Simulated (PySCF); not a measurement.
# [SiH5]− (SMILES [H][Si-]([H])([H])([H])[H]): B3LYP/STO-3G

What is the energy change on altering one bond length of [SiH5]− at B3LYP/STO-3G? 

The results are computed with PySCF 2.14.0.

9 further runs of the same task are left out: 9 set aside as unsound or not needed.

### 1 The structure to begin with

[SiH5]−: 6 atoms, total charge -1, spin state singlet. As SMILES, `[H][Si-]([H])([H])([H])[H]`. Geometry: relaxed at GFN2-xTB.

Bond lengths: Si1–H2 1.639 Å, Si1–H3 1.644 Å, Si1–H4 1.491 Å, Si1–H5 1.491 Å, Si1–H6 1.491 Å. Angles: H2–Si1–H3 179.9°, H2–Si1–H4 90.0°, H2–Si1–H5 90.0°, H2–Si1–H6 90.1°, H3–Si1–H4 89.9°, H3–Si1–H5 90.0°, H3–Si1–H6 90.0°, H4–Si1–H5 120.1°, H4–Si1–H6 120.0°, H5–Si1–H6 120.0°.

### 2 The energy at B3LYP/STO-3G

calc.py

```python
from pyscf import gto, dft

mol = gto.M(
    atom='''
Si      -0.000240       0.000230       0.001470
H       -0.019890      -0.007790       1.639910
H        0.021790       0.007860      -1.642440
H        1.490630       0.011850       0.019200
H       -0.757550       1.285100      -0.002620
H       -0.734730      -1.297250      -0.015520
''',
    verbose=3,
    basis='sto-3g',
    charge=-1,
    max_memory=1860,
)

mf = dft.RKS(mol)
mf.xc = 'b3lyp'
mf.conv_tol = 1e-10
mf.grids.level = 5
mf.kernel()
if not mf.converged:
    mf = mf.newton().run(mf.mo_coeff, mf.mo_occ)

e_tot = mf.e_tot
print('Final energy', e_tot)
```

Run with:

```bash
$ OMP_NUM_THREADS=1 python calc.py
```

What it wrote:

```text
converged SCF energy = -288.898914130745
Final energy -288.8989141307445
```

Run time: 1.6 s. Hardware: 1 thread of Arm Neoverse V2, shared host; peak memory 0.18 GiB.

### 3 The distorted shape

calc.py

```python
from pyscf import gto, dft

mol = gto.M(
    atom='''
Si    -0.298389    -0.002094    -0.002076
H     -0.318039    -0.010114     1.636364
H     -0.276359     0.005536    -1.645986
H      1.490630     0.011850     0.019200
H     -1.055699     1.282776    -0.006166
H     -1.032879    -1.299574    -0.019066
''',
    verbose=4,
    charge=-1,
    max_memory=1860,
    basis='sto-3g',
)

mf = dft.RKS(mol, xc='b3lyp')
mf.conv_tol = 1e-10
mf.grids.level = 5
mf.kernel()
if not mf.converged:
    mf = mf.newton().run(mf.mo_coeff, mf.mo_occ)

e_tot = mf.e_tot
print('Final energy', e_tot)
```

Run with:

```bash
$ OMP_NUM_THREADS=1 python calc.py
```

What it wrote:

```text
PySCF version 2.14.0

[INPUT] num. atoms = 6
[INPUT] num. electrons = 20
[INPUT] charge = -1
[INPUT] spin (= nelec alpha-beta = 2S) = 0
[INPUT] symmetry False subgroup None
[INPUT] Mole.unit = angstrom
[INPUT] Symbol           X                Y                Z      unit          X                Y                Z       unit  Magmom
[INPUT]  1 Si    -0.298389000000  -0.002094000000  -0.002076000000 AA   -0.563873488583  -0.003957086505  -0.003923071435 Bohr   0.0
[INPUT]  2 H     -0.318039000000  -0.010114000000   1.636364000000 AA   -0.601006606931  -0.019112690024   3.092279800098 Bohr   0.0
[INPUT]  3 H     -0.276359000000   0.005536000000  -1.645986000000 AA   -0.522242822059   0.010461523826  -3.110462744868 Bohr   0.0
[INPUT]  4 H      1.490630000000   0.011850000000   0.019200000000 AA    2.816882453060   0.022393254576   0.036282741592 Bohr   0.0
[INPUT]  5 H     -1.055699000000   1.282776000000  -0.006166000000 AA   -1.994981979977   2.424095319165  -0.011652051284 Bohr   0.0
[INPUT]  6 H     -1.032879000000  -1.299574000000  -0.019066000000 AA   -1.951858429815  -2.455838938606  -0.036029518291 Bohr   0.0

nuclear repulsion = 25.2325593301935
number of shells = 10
number of NR pGTOs = 42
number of NR cGTOs = 14
basis = sto-3g
ecp = {}

******** <class 'pyscf.dft.rks.RKS'> ********
method = RKS
initial guess = minao
damping factor = 0
level_shift factor = 0
DIIS = <class 'pyscf.scf.diis.CDIIS'>
diis_start_cycle = 1
diis_space = 8
diis_damp = 0
SCF conv_tol = 1e-10
SCF conv_tol_grad = None
SCF max_cycles = 50
direct_scf = True
direct_scf_tol = 1e-13
XC library pyscf.dft.libxc version 7.0.0
    S. Lehtola, C. Steigemann, M. J.T. Oliveira, and M. A.L. Marques.,  SoftwareX 7, 1–5 (2018)
XC functionals = b3lyp
    P. J. Stephens, F. J. Devlin, C. F. Chabalowski, and M. J. Frisch.,  J. Phys. Chem. 98, 11623 (1994)
radial grids:
    Treutler-Ahlrichs [JCP 102, 346 (1995); DOI:10.1063/1.469408] (M4) radial grids

becke partition: Becke, JCP 88, 2547 (1988); DOI:10.1063/1.454033
pruning grids: <function nwchem_prune>
grids dens level: 5
symmetrized grids: False
atomic radii adjust function: <function treutler_atomic_radii_adjust>
small_rho_cutoff = 0
Set gradient conv threshold to 1e-05
Initial guess from minao.
tot grids = 161256
init E= -288.490605412527
  HOMO = -0.163372614307597  LUMO = 0.126012076009929  gap/eV = 7.87456
cycle= 1 E= -288.871616553965  delta_E= -0.381  |g|= 0.105  |ddm|= 2.45
  HOMO = 0.192387206245169  LUMO = 0.489847613622458  gap/eV = 8.09431
cycle= 2 E= -288.874791273767  delta_E= -0.00317  |g|= 0.068  |ddm|= 0.427
  HOMO = 0.187189756663591  LUMO = 0.499418901749007  gap/eV = 8.49619
cycle= 3 E= -288.876953897297  delta_E= -0.00216  |g|= 0.0026  |ddm|= 0.163
  HOMO = 0.186788949722139  LUMO = 0.498502556586082  gap/eV = 8.48216
cycle= 4 E= -288.876956846934  delta_E= -2.95e-06  |g|= 0.000907  |ddm|= 0.00712
  HOMO = 0.186915595863636  LUMO = 0.498681290044749  gap/eV = 8.48358
cycle= 5 E= -288.876957266923  delta_E= -4.2e-07  |g|= 0.000116  |ddm|= 0.00263
  HOMO = 0.186904205392185  LUMO = 0.498709165477914  gap/eV = 8.48465
cycle= 6 E= -288.876957275034  delta_E= -8.11e-09  |g|= 4.26e-05  |ddm|= 0.000465
  HOMO = 0.186905208967584  LUMO = 0.498703887630718  gap/eV = 8.48447
cycle= 7 E= -288.876957276205  delta_E= -1.17e-09  |g|= 8.01e-07  |ddm|= 0.000118
  HOMO = 0.186905260732631  LUMO = 0.49870400150471  gap/eV = 8.48448
cycle= 8 E= -288.876957276206  delta_E= -3.98e-13  |g|= 4.26e-08  |ddm|= 2.21e-06
  HOMO = 0.186905246319671  LUMO = 0.498704010293885  gap/eV = 8.48448
Extra cycle  E= -288.876957276206  delta_E= 1.14e-13  |g|= 2.55e-08  |ddm|= 2.09e-07
converged SCF energy = -288.876957276206
Final energy -288.8769572762056
```

Wall time 1.7 s (1 thread of Arm Neoverse V2, shared host); peak memory 0.18 GiB.

### 4 Outcome

Level: B3LYP/STO-3G.

| quantity | value |
| --- | --- |
| first shape: total energy | -288.89891 Eh |
| first shape: HOMO energy | 5.42 eV |
| first shape: LUMO energy | 16.24 eV |
| first shape: HOMO–LUMO gap (to an unbound level, set by the basis) | 10.82 eV |
| distorted shape: total energy | -288.87696 Eh |
| distorted shape: HOMO energy | 5.09 eV |
| distorted shape: LUMO energy | 13.57 eV |
| distorted shape: HOMO–LUMO gap (to an unbound level, set by the basis) | 8.48 eV |
| energy change with the Si1–H4 bond stretched from 1.491 to 1.789 Å | 0.597 eV |

In words: With the Si1–H4 bond stretched from 1.491 to 1.789 Å the energy rises by 0.60 eV (57.6 kJ/mol). The first shape isn't relaxed at this level, so the change isn't measured from a minimum. The minimal basis adds a large error of its own. Mulliken charges (first shape) run from -0.38 on H3 to +0.52 on Si1. The HOMO (first shape) lies at positive energy, 5.42 eV; only total energies tell whether the electron is bound. Mulliken charges (distorted shape) run from -0.35 on H3 to +0.51 on Si1; they depend strongly on the basis. The HOMO (distorted shape) lies at positive energy, 5.09 eV; only total energies tell whether the electron is bound.
